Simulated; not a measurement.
# Trisilane (Si₃H₈): one molecule under many settings

Aim: run trisilane (Si₃H₈) under a spread of inputs, and see what each costs and gives.

Computed with an electronic-structure code, Gaussian basis. Level: the settings change from run to run.

### 1 The geometry

The structure was relaxed beforehand with PBE0-D4 in a triple-zeta def2 set.

11 atoms, charge 0, spin multiplicity 1.

Atoms are counted from 1 here; the program's logs count them from 0.

Bond lengths: Si1–Si2 2.338 Å, Si1–H4 1.488 Å, Si1–H5 1.488 Å, Si1–H6 1.488 Å, Si2–Si3 2.338 Å, Si2–H7 1.490 Å, Si2–H8 1.490 Å, Si3–H9 1.488 Å, Si3–H10 1.488 Å, Si3–H11 1.488 Å. Angles: Si2–Si1–H4 111.3°, Si2–Si1–H5 109.8°, Si2–Si1–H6 109.8°, H4–Si1–H5 108.7°, H4–Si1–H6 108.7°, H5–Si1–H6 108.5°, Si1–Si2–Si3 110.3°, Si1–Si2–H7 109.6°, Si1–Si2–H8 109.6°, Si3–Si2–H7 109.6°, Si3–Si2–H8 109.6°, H7–Si2–H8 108.1°, Si2–Si3–H9 109.8°, Si2–Si3–H10 109.8°, Si2–Si3–H11 111.3°, H9–Si3–H10 108.5°, H9–Si3–H11 108.7°, H10–Si3–H11 108.7°.

Coordinates:

```mol
H8Si3
  3D, bonds by distance, orders not assigned

 11 10  0  0  0  0  0  0  0  0999 V2000
   -1.2869    1.3592   -0.5234 Si  0  0
   -0.4566   -0.8148   -0.2950 Si  0  0
    1.6376   -0.7766    0.7446 Si  0  0
   -2.6205    1.3611   -1.1827 H   0  0
   -0.3483    2.1730   -1.3421 H   0  0
   -1.4160    1.9921    0.8169 H   0  0
   -0.3365   -1.4479   -1.6387 H   0  0
   -1.4037   -1.6291    0.5179 H   0  0
    1.5199   -0.1539    2.0908 H   0  0
    2.5882    0.0297   -0.0678 H   0  0
    2.1881   -2.1499    0.9002 H   0  0
  1  2  8  0
  2  3  8  0
  1  4  8  0
  1  5  8  0
  1  6  8  0
  2  7  8  0
  2  8  8  0
  3  9  8  0
  3 10  8  0
  3 11  8  0
M  END
```

### 2 SVWN5/x2c-TZVPPall

This run has finite nuclei.

Contents of in.yaml:

```yaml
crystal:
  periodic: [false, false, false]
  atoms:
    - {symbol: Si, position_ang: [-1.286941, 1.359221, -0.523375]}
    - {symbol: Si, position_ang: [-0.456627, -0.814837, -0.295006]}
    - {symbol: Si, position_ang: [1.637614, -0.776575, 0.744607]}
    - {symbol: H, position_ang: [-2.620547, 1.361108, -1.182704]}
    - {symbol: H, position_ang: [-0.348267, 2.172999, -1.342101]}
    - {symbol: H, position_ang: [-1.415952, 1.992114, 0.816946]}
    - {symbol: H, position_ang: [-0.336468, -1.447939, -1.638692]}
    - {symbol: H, position_ang: [-1.403671, -1.629110, 0.517897]}
    - {symbol: H, position_ang: [1.519922, -0.153932, 2.090756]}
    - {symbol: H, position_ang: [2.588153, 0.029746, -0.067785]}
    - {symbol: H, position_ang: [2.188083, -2.149896, 0.900158]}
basis:
  gaussian: {orbitals: x2c-TZVPPall, nuclear_model: gaussian}
hamiltonian: {xc: {name: SVWN5}}
```

Command:

```bash
> dft run in.yaml --threads 4 --pin off --events-out ev --progress --plain --max-ram 10444MiB
```

The program printed:

```text
Functional definition: SVWN5
  name "SVWN5"
  cite "Dirac, Proc. Camb. Phil. Soc. 26, 376 (1930) doi:10.1017/S0305004100016108"
  cite "Slater, Phys. Rev. 81, 385 (1951) doi:10.1103/PhysRev.81.385"
  cite "Vosko, Wilk & Nusair, Can. J. Phys. 58, 1200 (1980) doi:10.1139/p80-159"
  exchange = slater_x
  correlation = vwn5_c
1378 factors; their error is unknown
mean field evaluation 1: about -23713.8991 eV, gradient 2.2e1 eV
mean field evaluation 2: about -23715.2353 eV, gradient 1.4e1 eV
mean field evaluation 4: about -23715.9625 eV, gradient 1.0e0 eV
mean field evaluation 8: about -23715.9235 eV, gradient 9.5e-2 eV
mean field -23715.92347884 eV, -871.5441126172 hartree, gradient 1.9e-5 eV, S^2 0.000000; 0 other end points of the search recorded, 0 dependent functions left out
reference -23715.92352515 eV, -871.5441143189 hartree; 25, 25 occupied and 213, 213 virtual orbitals, 1378 factors
Total energy: -23715.92352515 eV, -871.5441143189 hartree
Relativity: scalar
```

Run time: 0.75 s. Hardware: 4 threads of Intel Xeon 6975P-C, shared host; peak memory 0.31 GiB.

### 3 B3LYP5/aug-cc-pVTZ

in.yaml: that of step 2 with these lines changed.

```diff
@@ -15,3 +15,4 @@
 basis:
-  gaussian: {orbitals: x2c-TZVPPall, nuclear_model: gaussian}
-hamiltonian: {xc: {name: SVWN5}}
+  gaussian: {orbitals: aug-cc-pVTZ}
+hamiltonian: {xc: {name: B3LYP5}}
+output: {forces: true}
```

The command is unchanged.

The program printed:

```text
Functional definition: B3LYP5
  name "B3LYP5"
  cite "Stephens, Devlin, Chabalowski & Frisch, J. Phys. Chem. 98, 11623 (1994) doi:10.1021/j100096a001"
  cite "Becke, Phys. Rev. A 38, 3098 (1988) doi:10.1103/PhysRevA.38.3098"
  cite "Lee, Yang & Parr, Phys. Rev. B 37, 785 (1988) doi:10.1103/PhysRevB.37.785"
  cite "Vosko, Wilk & Nusair, Can. J. Phys. 58, 1200 (1980) doi:10.1139/p80-159"
  parameter a0 = 0.2
  parameter ax = 0.72
  parameter ac = 0.81
  exchange = (1 - a0 - ax)*slater_x + ax*b88_x + a0*exact_x
  correlation = (1 - ac)*vwn5_c + ac*lyp_c
1550 factors; their error is unknown
mean field evaluation 1: about -23759.4069 eV, gradient 1.7e1 eV
mean field evaluation 2: about -23760.3182 eV, gradient 9.1e0 eV
mean field evaluation 4: about -23760.6021 eV, gradient 4.6e-1 eV
mean field evaluation 8: about -23760.7010 eV, gradient 1.8e-1 eV
mean field -23760.70100670 eV, -873.1896564147 hartree, gradient 4.0e-5 eV, S^2 0.000000; 0 other end points of the search recorded, 0 dependent functions left out
the calculation of the forces begins
reference -23760.70138624 eV, -873.1896703626 hartree; 25, 25 occupied and 309, 309 virtual orbitals, 1550 factors
Total energy: -23760.70138624 eV, -873.1896703626 hartree
Atom 0 at    -1.286941     1.359221    -0.523375 Å, force    -0.088786     0.150868    -0.031236 eV/Å
Atom 1 at    -0.456627    -0.814837    -0.295006 Å, force    -0.080362    -0.140698    -0.051626 eV/Å
Atom 2 at     1.637614    -0.776575     0.744607 Å, force     0.158134    -0.029454     0.075778 eV/Å
Atom 3 at    -2.620547     1.361108    -1.182704 Å, force     0.022126     0.018936     0.012528 eV/Å
Atom 4 at    -0.348267     2.172999    -1.342101 Å, force    -0.027406    -0.000024     0.015152 eV/Å
Atom 5 at    -1.415952     1.992114     0.816946 Å, force    -0.004736     0.003798    -0.030710 eV/Å
Atom 6 at    -0.336468    -1.447939    -1.638692 Å, force    -0.011084    -0.002984     0.020553 eV/Å
Atom 7 at    -1.403671    -1.629110     0.517897 Å, force     0.009685     0.000529    -0.021464 eV/Å
Atom 8 at     1.519922    -0.153932     2.090756 Å, force     0.019490    -0.013781    -0.020242 eV/Å
Atom 9 at     2.588153     0.029746    -0.067785 Å, force    -0.003204    -0.017767     0.025586 eV/Å
Atom 10 at     2.188083    -2.149896     0.900158 Å, force     0.006142     0.030577     0.005681 eV/Å
Dipole moment:    -0.010265    -0.017966    -0.006586 e Å
```

Run time: 4.4 s. Hardware: 4 threads of Intel Xeon 6975P-C, shared host; peak memory 1.3 GiB.

Largest force 0.178 eV/Å, dipole 0.10 D.

### 4 wB97X-V/aug-cc-pVTZ

Set apart from the defaults: charge -1, multiplicity 2.

in.yaml: that of step 3 with these lines changed.

```diff
@@ -16,3 +16,5 @@
   gaussian: {orbitals: aug-cc-pVTZ}
-hamiltonian: {xc: {name: B3LYP5}}
+total_charge: -1
+magnetization: {spin_polarized: true, initial_magnetization: 1}
+hamiltonian: {xc: {name: wB97X-V}}
 output: {forces: true}
```

The command is unchanged.

The program printed:

```text
Functional definition: wB97X-V
  name "wB97X-V"
  cite "Mardirossian & Head-Gordon, Phys. Chem. Chem. Phys. 16, 9904 (2014) doi:10.1039/C3CP54374A"
  cite "Becke, J. Chem. Phys. 107, 8554 (1997) doi:10.1063/1.475007"
  cite "Vydrov & Van Voorhis, J. Chem. Phys. 133, 244103 (2010) doi:10.1063/1.3521275"
  parameter omega = 0.3/bohr
  parameter cx = 0.167
  parameter cx1 = 0.603
  parameter cx2 = 1.194
  parameter css0 = 0.556
  parameter css1 = -0.257
  parameter cos0 = 1.219
  parameter cos1 = -1.850
  parameter b = 6.0
  parameter c = 0.01
  exchange = spin_sum(e_x_unif_sr(omega)*poly(b97_u_x, 1 - cx, cx1, cx2)) + cx*exact_x_sr(omega) + exact_x_lr(omega)
  correlation = spin_sum(e_c_pw_same_spin*poly(b97_u_same, css0, css1))
      + integral(e_c_pw_opposite_spin*poly(b97_u_opposite, cos0, cos1)) + vv10(b, c)
1550 factors; their error is unknown
618 factors; integrals over basis functions are off by at most 2.1e-5 eV
mean field evaluation 1: about -23758.0699 eV, gradient 9.3e0 eV
mean field evaluation 2: about -23758.9550 eV, gradient 3.8e0 eV
mean field evaluation 4: about -23759.2128 eV, gradient 7.1e-1 eV
mean field evaluation 8: about -23759.3142 eV, gradient 1.6e-1 eV
mean field evaluation 16: about -23759.4111 eV, gradient 3.5e-2 eV
mean field evaluation 32: about -23759.4119 eV, gradient 1.8e-4 eV
mean field evaluation 64: about -23759.3854 eV, gradient 3.4e-1 eV
mean field -23759.41193445 eV, -873.1422838831 hartree, gradient 1.1e-8 eV, S^2 0.750307; 6 other end points of the search recorded, 0 dependent functions left out
the calculation of the forces begins
reference -23759.41193750 eV, -873.1422839953 hartree; 26, 25 occupied and 308, 309 virtual orbitals, 1550 factors
Total energy: -23759.41193750 eV, -873.1422839953 hartree
Atom 0 at    -1.286941     1.359221    -0.523375 Å, force     0.085938     0.087811     0.050034 eV/Å
Atom 1 at    -0.456627    -0.814837    -0.295006 Å, force     0.075878     0.132803     0.048697 eV/Å
Atom 2 at     1.637614    -0.776575     0.744607 Å, force     0.035441     0.124732     0.027983 eV/Å
Atom 3 at    -2.620547     1.361108    -1.182704 Å, force    -0.156624    -0.006900    -0.078037 eV/Å
Atom 4 at    -0.348267     2.172999    -1.342101 Å, force    -0.016434    -0.005225    -0.016887 eV/Å
Atom 5 at    -1.415952     1.992114     0.816946 Å, force    -0.023008    -0.006393    -0.003739 eV/Å
Atom 6 at    -0.336468    -1.447939    -1.638692 Å, force    -0.018800    -0.056064    -0.051067 eV/Å
Atom 7 at    -1.403671    -1.629110     0.517897 Å, force    -0.048099    -0.061052     0.008097 eV/Å
Atom 8 at     1.519922    -0.153932     2.090756 Å, force     0.000153    -0.023207     0.006465 eV/Å
Atom 9 at     2.588153     0.029746    -0.067785 Å, force     0.006652    -0.022282    -0.006748 eV/Å
Atom 10 at     2.188083    -2.149896     0.900158 Å, force     0.058903    -0.164223     0.015201 eV/Å
Dipole moment:    -0.555532    -0.972562    -0.356784 e Å
```

It took 1.8 min on 4 threads of Intel Xeon 6975P-C, shared host; peak memory 2.7 GiB.

Largest force 0.175 eV/Å, ⟨S²⟩ 0.750.

### 5 wB97M-V/pcseg-2

Set apart from the defaults: atoms shaken by 0.03 Å, density fitting with cc-pVTZ-jkfit, high accuracy.

Contents of in.yaml:

```yaml
crystal:
  periodic: [false, false, false]
  atoms:
    - {symbol: Si, position_ang: [-1.275739, 1.352181, -0.538671]}
    - {symbol: Si, position_ang: [-0.483434, -0.796208, -0.224940]}
    - {symbol: Si, position_ang: [1.653177, -0.801831, 0.737963]}
    - {symbol: H, position_ang: [-2.630775, 1.295895, -1.165489]}
    - {symbol: H, position_ang: [-0.377644, 2.181989, -1.384649]}
    - {symbol: H, position_ang: [-1.468021, 1.969120, 0.811222]}
    - {symbol: H, position_ang: [-0.329497, -1.413671, -1.590942]}
    - {symbol: H, position_ang: [-1.434349, -1.609419, 0.489612]}
    - {symbol: H, position_ang: [1.468718, -0.125307, 2.071763]}
    - {symbol: H, position_ang: [2.557537, 0.073629, -0.007309]}
    - {symbol: H, position_ang: [2.198580, -2.120210, 0.868427]}
basis:
  gaussian: {orbitals: pcseg-2, fitting: {mean_field: cc-pVTZ-jkfit}}
hamiltonian: {xc: {name: wB97M-V}}
accuracy: high
output: {forces: true}
```

Launched as before.

The program printed:

```text
Functional definition: wB97M-V
  name "wB97M-V"
  cite "Mardirossian & Head-Gordon, J. Chem. Phys. 144, 214110 (2016) doi:10.1063/1.4952647"
  cite "Becke, J. Chem. Phys. 107, 8554 (1997) doi:10.1063/1.475007"
  cite "Vydrov & Van Voorhis, J. Chem. Phys. 133, 244103 (2010) doi:10.1063/1.3521275"
  # Of w^i u^j: cxij and so on, Table III.
  parameter omega = 0.3/bohr
  parameter cx = 0.15
  parameter cx01 = 1.007
  parameter cx10 = 0.259
  parameter css00 = 0.443
  parameter css04 = -1.437
  parameter css10 = -4.535
  parameter css20 = -3.390
  parameter css43 = 4.278
  parameter cos00 = 1.000
  parameter cos10 = 1.358
  parameter cos20 = 2.924
  parameter cos21 = -8.812
  parameter cos60 = -1.390
  parameter cos61 = 9.142
  parameter b = 6.0
  parameter c = 0.01
  gx(w, u) = 1 - cx + cx01*u + cx10*w
  gss(w, u) = css00 + css04*u^4 + css10*w + css20*w^2 + css43*w^4*u^3
  gos(w, u) = cos00 + cos10*w + (cos20 + cos21*u)*w^2 + (cos60 + cos61*u)*w^6
  exchange = spin_sum(e_x_unif_sr(omega)*gx(b97_w, b97_u_x)) + cx*exact_x_sr(omega) + exact_x_lr(omega)
  correlation = spin_sum(e_c_pw_mod_same_spin*gss(b97_w, b97_u_same))
      + integral(e_c_pw_mod_opposite_spin*gos(b97_w_opposite, b97_u_opposite)) + vv10(b, c)
603 factors; integrals over basis functions are off by at most 8.2e-1 eV
603 factors; integrals over basis functions are off by at most 4.6e-6 eV
mean field evaluation 1: about -23760.5582 eV, gradient 1.0e1 eV
mean field evaluation 2: about -23761.0002 eV, gradient 2.0e0 eV
mean field evaluation 4: about -23761.0257 eV, gradient 1.1e-1 eV
mean field evaluation 8: about -23761.0299 eV, gradient 1.9e-3 eV
mean field evaluation 16: about -23761.0299 eV, gradient 2.6e-7 eV
mean field -23761.02992854 eV, -873.2017440692 hartree, gradient 6.5e-8 eV, S^2 0.000000; 0 other end points of the search recorded, 0 dependent functions left out
the calculation of the forces begins
reference -23761.02993513 eV, -873.2017443116 hartree; 25, 25 occupied and 189, 189 virtual orbitals, 603 factors
Total energy: -23761.02993513 eV, -873.2017443116 hartree
Atom 0 at    -1.275739     1.352181    -0.538671 Å, force    -0.518915     0.303698     0.253445 eV/Å
Atom 1 at    -0.483434    -0.796208    -0.224940 Å, force     0.921406    -0.059537    -1.133432 eV/Å
Atom 2 at     1.653177    -0.801831     0.737963 Å, force    -0.907843     1.159416     0.609520 eV/Å
Atom 3 at    -2.630775     1.295895    -1.165489 Å, force     0.277288     0.019871     0.026208 eV/Å
Atom 4 at    -0.377644     2.181989    -1.384649 Å, force    -0.069655    -0.121129     0.158703 eV/Å
Atom 5 at    -1.468021     1.969120     0.811222 Å, force     0.144116     0.009730    -0.308004 eV/Å
Atom 6 at    -0.329497    -1.413671    -1.590942 Å, force    -0.098274     0.135142     0.316581 eV/Å
Atom 7 at    -1.434349    -1.609419     0.489612 Å, force    -0.467753    -0.357424     0.495568 eV/Å
Atom 8 at     1.468718    -0.125307     2.071763 Å, force     0.184124    -0.375780    -0.265446 eV/Å
Atom 9 at     2.557537     0.073629    -0.007309 Å, force     0.176517     0.057360    -0.284415 eV/Å
Atom 10 at     2.198580    -2.120210     0.868427 Å, force     0.358988    -0.771347     0.131272 eV/Å
Dipole moment:     0.039879    -0.046640     0.007260 e Å
```

Wall time 12 s (4 threads of Intel Xeon 6975P-C, shared host); peak memory 0.89 GiB.

Largest force 1.594 eV/Å, dipole 0.30 D.

(Continued in part 2 of 2.)
